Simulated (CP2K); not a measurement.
**CH2N2 (cyanamide): B3LYP/6-31G(d) (spherical functions)**

What is the vertical singlet–triplet gap of CH2N2 (cyanamide) at B3LYP/6-31G* (spherical functions)? 

Program for the calculation: CP2K 2026.2.

4 further runs of the same task are left out: 3 that didn't finish, 1 set aside as unsound or not needed.

**Experimental background.**

From NIST CCCBDB, for the gas: dipole moment 4.32 D.

How close the calculation comes is told below.

## Step 1: Starting point

CH2N2: 5 atoms, total charge 0, spin state singlet. SMILES: `N#CN`. The coordinates come from a PBE0-D4/def2-TZVP relaxation.

Bond lengths: N1–C2 1.154 Å, C2–N3 1.335 Å, N3–H4 1.009 Å, N3–H5 1.009 Å. Angles: N1–C2–N3 177.4°, C2–N3–H4 115.2°, C2–N3–H5 115.2°, H4–N3–H5 113.6°.

## Step 2: The energy at B3LYP/6-31G(d) (spherical functions)

Contents of gas.inp:

```
&GLOBAL
 PROJECT gas
 RUN_TYPE ENERGY
 PRINT_LEVEL MEDIUM
&END

&FORCE_EVAL
 METHOD Quickstep
 &DFT
  BASIS_SET_FILE_NAME ./6_31gs.basis
  POTENTIAL_FILE_NAME POTENTIAL
  ! Quickstep
  &QS
   METHOD GAPW
   EPS_DEFAULT 1.0E-10
  &END
  &MGRID
   CUTOFF 280
   REL_CUTOFF 50
   NGRIDS 4
  &END
  &POISSON
   PERIODIC NONE
   POISSON_SOLVER MULTIPOLE
  &END
  ! SCF settings
  &SCF
   SCF_GUESS ATOMIC
   EPS_SCF 1.0E-07
   MAX_SCF 80
   ADDED_MOS 5
   &DIAGONALIZATION
    ALGORITHM STANDARD
   &END
   &MIXING
    METHOD DIRECT_P_MIXING
    ALPHA 0.4
   &END
  &END
  ! functional
  &XC
   &XC_FUNCTIONAL
    &HYB_GGA_XC_B3LYP
    &END
   &END
   ! exact exchange
   &HF
    FRACTION 0.2
    &SCREENING
     EPS_SCHWARZ 1.0E-10
    &END
    &MEMORY
     MAX_MEMORY 1050
    &END
   &END
  &END
  &PRINT
   &MOMENTS
    PERIODIC F
    REFERENCE COM
    MAX_MOMENT 1
   &END
   &MO ON
    ENERGIES T
    OCCUPATION_NUMBERS T
    NDIGITS 6
    &EACH
     QS_SCF 0
    &END
    ADD_LAST NUMERIC
   &END
   &LOWDIN ON
   &END
   &HIRSHFELD OFF
   &END
  &END
 &END
 &SUBSYS
  ! vacuum box
  &CELL
   ABC 8.3 9.5 9.3
   PERIODIC NONE
  &END
  &COORD
   N      0.447810    -1.270520     1.345510
   C      0.216740    -0.523780     0.496350
   N     -0.007960     0.313840    -0.518670
   H     -0.900000     0.205110    -0.976640
   H      0.243420     1.275350    -0.346570
  &END
  &TOPOLOGY
   &CENTER_COORDINATES
   &END
  &END
  &KIND N
   BASIS_SET 6-31Gs
   POTENTIAL ALL
   LEBEDEV_GRID 194
   RADIAL_GRID 100
  &END
  &KIND C
   BASIS_SET 6-31Gs
   POTENTIAL ALL
   LEBEDEV_GRID 194
   RADIAL_GRID 100
  &END
  &KIND H
   BASIS_SET 6-31Gs
   POTENTIAL ALL
   LEBEDEV_GRID 194
   RADIAL_GRID 100
  &END
 &END
&END
```

The run is started by

```bash
$ OMP_NUM_THREADS=1 cp2k.psmp -i gas.inp -o gas.out
```

The log of the run:

```text
CP2K| version string:                                       CP2K version 2026.2
[...]
 GLOBAL| Method name                                                        CP2K
[...]
 GLOBAL| Run type                                                         ENERGY
[...]
 DFT| Spin restricted Kohn-Sham (RKS) calculation                            RKS
 DFT| Multiplicity                                                             1
[...]
 DFT| Charge                                                                   0
[...]
 FUNCTIONAL| HYB_GGA_XC_B3LYP:
[...]
 QS| Method:                                                                GAPW
[...]
 QS| Density cutoff [a.u.]:                                                140.0
[...]
 QS| Relative density cutoff [a.u.]:                                        25.0
[...]
                             - Atoms:                                          5
[...]
                             - Spherical basis functions:                     46
[...]
 Number of electrons:                                                         22
[...]
     1 P_Mix/Diag. 0.40E+00    1.8     0.66111982      -149.3571121338 -1.49E+02
[...]
    16 DIIS/Diag.  0.72E-07    0.9     0.00000002      -148.7753457908 -1.42E-13
  *** SCF run converged in    16 steps ***
[...]
  Overlap energy of the core charge distribution:               0.00002942131282
  Self energy of the core charge distribution:               -127.53284802315918
  Core Hamiltonian energy:                                    -21.05566082692533
  Hartree energy:                                              45.93715890141547
  Exchange-correlation energy:                                 -6.29988096830277
  Hartree-Fock Exchange energy:                                -3.81620557555993
[...]
                     Mulliken Population Analysis
 #  Atom  Element  Kind  Atomic population                           Net charge
       1     N        1          7.300255                             -0.300255
       2     C        2          5.698032                              0.301968
       3     N        1          7.733979                             -0.733979
       4     H        3          0.633943                              0.366057
       5     H        3          0.633791                              0.366209
 # Total charge                             22.000000                 -0.000000
[...]
  Dipole moment [Debye]
    X= -0.1694208E+01 Y=  0.3326780E+01 Z= -0.2577969E+01  Total=      4.5369289
 ENERGY| Total FORCE_EVAL ( QS ) energy [hartree]           -148.775345790753875
[...]
```

Wall time 16 s (1 thread of Arm Neoverse V1, shared host); peak memory 0.46 GiB.

## Step 3: The triplet at the same level

Contents of molecule.xyz:

```xyz
5

N      0.447810    -1.270520     1.345510
C      0.216740    -0.523780     0.496350
N     -0.007960     0.313840    -0.518670
H     -0.900000     0.205110    -0.976640
H      0.243420     1.275350    -0.346570
```

Contents of mol.inp:

```
&GLOBAL
    PROJECT_NAME mol
    RUN_TYPE ENERGY
    PRINT_LEVEL MEDIUM
&END
&FORCE_EVAL
    METHOD QUICKSTEP
    &DFT
        BASIS_SET_FILE_NAME ./6_31gs.basis
        POTENTIAL_FILE_NAME POTENTIAL
        MULTIPLICITY 3
        SPIN_POLARIZED T
        ! Quickstep
        &QS
            METHOD GAPW
            EPS_DEFAULT 1.0E-10
        &END
        ! real-space grids
        &MGRID
            CUTOFF 280
            REL_CUTOFF 50
            NGRIDS 4
        &END
        &POISSON
            PERIODIC NONE
            POISSON_SOLVER MULTIPOLE
        &END
        &SCF
            SCF_GUESS ATOMIC
            EPS_SCF 1.0E-07
            MAX_SCF 80
            ADDED_MOS 3
            &DIAGONALIZATION
                ALGORITHM STANDARD
            &END
            &MIXING
                METHOD DIRECT_P_MIXING
                ALPHA 0.4
            &END
        &END
        &XC
            &XC_FUNCTIONAL
                &HYB_GGA_XC_B3LYP
                &END
            &END
            &HF
                FRACTION 0.2
                &SCREENING
                    EPS_SCHWARZ 1.0E-10
                &END
                &MEMORY
                    MAX_MEMORY 1050
                &END
            &END
        &END
        ! extra output
        &PRINT
            &MOMENTS
                PERIODIC F
                REFERENCE COM
                MAX_MOMENT 1
            &END
            &MO ON
                ENERGIES T
                OCCUPATION_NUMBERS T
                NDIGITS 6
                &EACH
                    QS_SCF 0
                &END
                ADD_LAST NUMERIC
            &END
            &LOWDIN ON
            &END
            &HIRSHFELD OFF
            &END
        &END
    &END
    &SUBSYS
        &CELL
            ABC 8.3 9.5 9.3
            PERIODIC NONE
        &END
        &TOPOLOGY
            COORD_FILE_NAME molecule.xyz
            COORD_FILE_FORMAT XYZ
            &CENTER_COORDINATES
            &END
        &END
        &KIND N
            BASIS_SET 6-31Gs
            POTENTIAL ALL
            LEBEDEV_GRID 194
            RADIAL_GRID 100
        &END
        &KIND C
            BASIS_SET 6-31Gs
            POTENTIAL ALL
            LEBEDEV_GRID 194
            RADIAL_GRID 100
        &END
        &KIND H
            BASIS_SET 6-31Gs
            POTENTIAL ALL
            LEBEDEV_GRID 194
            RADIAL_GRID 100
        &END
    &END
&END
```

The run is started by

```bash
$ OMP_NUM_THREADS=1 cp2k.psmp mol.inp > mol.out
```

The log of the run:

```text
CP2K| version string:                                       CP2K version 2026.2
[...]
 GLOBAL| Method name                                                        CP2K
[...]
 GLOBAL| Run type                                                         ENERGY
[...]
 DFT| Spin unrestricted (spin-polarized) Kohn-Sham calculation               UKS
 DFT| Multiplicity                                                             3
[...]
 DFT| Charge                                                                   0
[...]
 FUNCTIONAL| HYB_GGA_XC_B3LYP:
[...]
 QS| Method:                                                                GAPW
[...]
 QS| Density cutoff [a.u.]:                                                140.0
[...]
 QS| Relative density cutoff [a.u.]:                                        25.0
[...]
                             - Atoms:                                          5
[...]
                             - Spherical basis functions:                     46
[...]
 Number of electrons:                                                         12
[...]
     1 P_Mix/Diag. 0.40E+00    2.5     0.36274905      -149.4097381542 -1.49E+02
[...]
    67 DIIS/Diag.  0.23E-05    1.6     0.00000008      -148.5457171114 -1.81E-10
  *** SCF run converged in    67 steps ***
[...]
  Overlap energy of the core charge distribution:               0.00002942131282
  Self energy of the core charge distribution:               -127.53284802315918
  Core Hamiltonian energy:                                    -20.78186282974721
  Hartree energy:                                              45.88410944094080
  Exchange-correlation energy:                                 -6.31034798971191
  Hartree-Fock Exchange energy:                                -3.81966450505347
[...]
  Ideal and single determinant S**2 :                    2.000000       2.008734
[...]
                     Mulliken Population Analysis
 #  Atom  Element  Kind  Atomic population (alpha,beta) Net charge  Spin moment
       1     N        1         4.160230     3.126401    -0.286631     1.033829
       2     C        2         3.121022     2.664532     0.214446     0.456489
       3     N        1         3.955431     3.621535    -0.576965     0.333896
       4     H        3         0.381637     0.294014     0.324349     0.087623
       5     H        3         0.381681     0.293518     0.324801     0.088162
 # Total charge and spin       12.000000    10.000000    -0.000000     2.000000
[...]
  Dipole moment [Debye]
    X= -0.1419733E+01 Y=  0.3128349E+01 Z= -0.2744216E+01  Total=      4.3969229
 ENERGY| Total FORCE_EVAL ( QS ) energy [hartree]           -148.545717111423841
[...]
```

Wall time 1.8 min (1 thread of Arm Neoverse V1, shared host); peak memory 0.55 GiB.

## Step 4: Results

At B3LYP/6-31G* (spherical functions):

| quantity | value |
| --- | --- |
| singlet: total energy | -148.77535 Eh |
| singlet: dipole moment | 4.54 D |
| singlet: HOMO energy | -7.37 eV |
| singlet: LUMO energy | 1.08 eV |
| singlet: HOMO–LUMO gap | 8.45 eV |
| triplet: total energy | -148.54572 Eh |
| triplet: dipole moment | 4.40 D |
| triplet: HOMO energy (highest over α and β) | -1.24 eV |
| triplet: ⟨S²⟩ | 2.009 |
| vertical energy of the triplet above the singlet | 6.249 eV |

At this shape the triplet lies 6.25 eV (603 kJ/mol) above the singlet. At B3LYP/6-31G*: Experiment gives 4.32 D for the dipole moment (NIST CCCBDB), so the computed value is 0.22 D (5 %) too high.
